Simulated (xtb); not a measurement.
xtb input (GFN1-xTB):

```bash
xtb mol.xyz --gfn 1 --opt tight --chrg 0 --uhf 2
```
mol.xyz:
```
2

S     -0.00000000    -0.00000000    -0.95184987
S      0.00000000     0.00000000     0.95184987
```

Output:

```
-----------------------------------------------------------
     |                   =====================                   |
     |                           x T B                           |
     |                   =====================                   |
     |                         S. Grimme                         |
     |          Mulliken Center for Theoretical Chemistry        |
     |                    University of Bonn                     |
      -----------------------------------------------------------

   xtb is free software: you can redistribute it and/or modify it under
   the terms of the GNU Lesser General Public License as published by
   the Free Software Foundation, either version 3 of the License, or
   (at your option) any later version.

   xtb is distributed in the hope that it will be useful,
   but WITHOUT ANY WARRANTY; without even the implied warranty of
   MERCHANTABILITY or FITNESS FOR A PARTICULAR PURPOSE.  See the
   GNU Lesser General Public License for more details.

   Cite this work as:
   * C. Bannwarth, E. Caldeweyher, S. Ehlert, A. Hansen, P. Pracht,
     J. Seibert, S. Spicher, S. Grimme, WIREs Comput. Mol. Sci., 2020, 11,
     e01493. DOI: 10.1002/wcms.1493

   for GFN2-xTB:
   * C. Bannwarth, S. Ehlert and S. Grimme., J. Chem. Theory Comput., 2019,
     15, 1652-1671. DOI: 10.1021/acs.jctc.8b01176
   for GFN1-xTB:
   * S. Grimme, C. Bannwarth, P. Shushkov, J. Chem. Theory Comput., 2017,
     13, 1989-2009. DOI: 10.1021/acs.jctc.7b00118
   for GFN0-xTB:
   * P. Pracht, E. Caldeweyher, S. Ehlert, S. Grimme, ChemRxiv, 2019, preprint.
     DOI: 10.26434/chemrxiv.8326202.v1
   for GFN-FF:
   * S. Spicher and S. Grimme, Angew. Chem. Int. Ed., 2020, 59, 15665-15673.
     DOI: 10.1002/anie.202004239

   for ALPB and GBSA implicit solvation:
   * S. Ehlert, M. Stahn, S. Spicher, S. Grimme, J. Chem. Theory Comput.,
     2021, 17, 4250-4261. DOI: 10.1021/acs.jctc.1c00471

   for ddCOSMO and CPCM-X implicit solvation:
   * M. Stahn, S. Ehlert, S. Grimme, J. Phys. Chem. A,
     2023, XX, XXXX-XXXX. DOI: 10.1021/acs.jpca.3c04382

   for DFT-D4:
   * E. Caldeweyher, C. Bannwarth and S. Grimme, J. Chem. Phys., 2017,
     147, 034112. DOI: 10.1063/1.4993215
   * E. Caldeweyher, S. Ehlert, A. Hansen, H. Neugebauer, S. Spicher,
     C. Bannwarth and S. Grimme, J. Chem. Phys., 2019, 150, 154122.
     DOI: 10.1063/1.5090222
   * E. Caldeweyher, J.-M. Mewes, S. Ehlert and S. Grimme, Phys. Chem. Chem. Phys.
     2020, 22, 8499-8512. DOI: 10.1039/D0CP00502A

   for sTDA-xTB:
   * S. Grimme and C. Bannwarth, J. Chem. Phys., 2016, 145, 054103.
     DOI: 10.1063/1.4959605

   in the mass-spec context:
   * V. Asgeirsson, C. Bauer and S. Grimme, Chem. Sci., 2017, 8, 4879.
[...]
   0.0000  -0.0000  -0.0000  total (au/Debye):    0.000   0.000
 dE (eV)             :    0.000
 oscillator strength :  0.58031E-46

 SCC (total)                   0 d,  0 h,  0 min,  0.004 sec
 SCC setup                      ...        0 min,  0.000 sec (  1.617%)
 Dispersion                     ...        0 min,  0.000 sec (  0.402%)
 classical contributions        ...        0 min,  0.000 sec (  0.355%)
 integral evaluation            ...        0 min,  0.001 sec ( 28.853%)
 iterations                     ...        0 min,  0.000 sec ( 10.133%)
 molecular gradient             ...        0 min,  0.001 sec ( 26.909%)
 printout                       ...        0 min,  0.001 sec ( 31.391%)

         :::::::::::::::::::::::::::::::::::::::::::::::::::::
         ::                     SUMMARY                     ::
         :::::::::::::::::::::::::::::::::::::::::::::::::::::
         :: total energy              -7.309315249199 Eh    ::
         :: gradient norm              0.000002458215 Eh/a0 ::
         :: HOMO-LUMO gap              4.028007455390 eV    ::
         ::.................................................::
         :: SCC energy                -7.325692346082 Eh    ::
         :: -> electrostatic           0.000000305159 Eh    ::
         :: repulsion energy           0.016815575429 Eh    ::
         :: dispersion energy         -0.000438478547 Eh    ::
         :: halogen bond corr.         0.000000000000 Eh    ::
         :: add. restraining           0.000000000000 Eh    ::
         :: total charge               0.000000000000 e     ::
         :::::::::::::::::::::::::::::::::::::::::::::::::::::

           -------------------------------------------------
          |                Property Printout                |
           -------------------------------------------------

    * Orbital Energies and Occupations

         #    Occupation            Energy/Eh            Energy/eV
      -------------------------------------------------------------
         1        2.0000           -0.9099722             -24.7616
         2        2.0000           -0.8561161             -23.2961
         3        2.0000           -0.5218863             -14.2012
         4        2.0000           -0.4933018             -13.4234
         5        2.0000           -0.4933018             -13.4234
         6        1.0000           -0.3863651             -10.5135
         7        1.0000           -0.3863651             -10.5135 (HOMO)
         8                         -0.2383385              -6.4855 (LUMO)
         9                         -0.0693335              -1.8867
        10                         -0.0693335              -1.8867
        11                         -0.0671243              -1.8265
        12                         -0.0671243              -1.8265
        13                         -0.0539867              -1.4691
        14                         -0.0539867              -1.4691
        15                         -0.0363164              -0.9882
        16                          0.0162558               0.4423
        17                          0.0162558               0.4423
        18                          0.4511888              12.2775
      -------------------------------------------------------------
                  HL-Gap            0.1480266 Eh            4.0280 eV
             Fermi-level           -0.3760926 Eh          -10.2340 eV

  Mulliken/CM5 charges         n(s)   n(p)   n(d)
     1S    -0.00000 -0.00000   1.953  3.994  0.053
     2S     0.00000  0.00000   1.953  3.994  0.053

Wiberg/Mayer (AO) data.
largest (>0.10) Wiberg bond orders for each atom

 ---------------------------------------------------------------------------
     #   Z sym  total        # sym  WBO       # sym  WBO       # sym  WBO
 ---------------------------------------------------------------------------
     1  16 S    2.171 --     2 S    2.171
     2  16 S    2.171 --     1 S    2.171
 ---------------------------------------------------------------------------

Topologies differ in total number of bonds
Writing topology from bond orders to xtbtopo.mol

 dipole moment from electron density (au)
     X       Y       Z
  -0.0000   0.0000   0.0000  total (Debye):    0.000

           -------------------------------------------------
          |                Geometry Summary                 |
           -------------------------------------------------

      molecular mass/u    :       64.1295748
   center of mass at/Å    :        0.0000000       0.0000000       0.0000000
  moments of inertia/u·Å² :        0.0000000E+00   0.5846301E+02   0.5846301E+02
Note: The following floating-point exceptions are signalling: IEEE_DIVIDE_BY_ZERO IEEE_DENORMAL
normal termination of xtb
rotational constants/cm⁻¹ :             Infinity   0.2883470E+00   0.2883470E+00

 * 1 selected distances

     #   Z          #   Z                                           value/Å
     0   0          0   0                                         0.0000000 (max)

 * 0 distinct bonds (by element types)

   Z      Z             #   av. dist./Å        max./Å        min./Å

optimized geometry written to: xtbopt.xyz

           -------------------------------------------------
          | TOTAL ENERGY               -7.309315249199 Eh   |
          | GRADIENT NORM               0.000002458215 Eh/α |
          | HOMO-LUMO GAP               4.028007455390 eV   |
           -------------------------------------------------

------------------------------------------------------------------------
------------------------------------------------------------------------
 total:
 SCF:
 ANC optimizer:
```
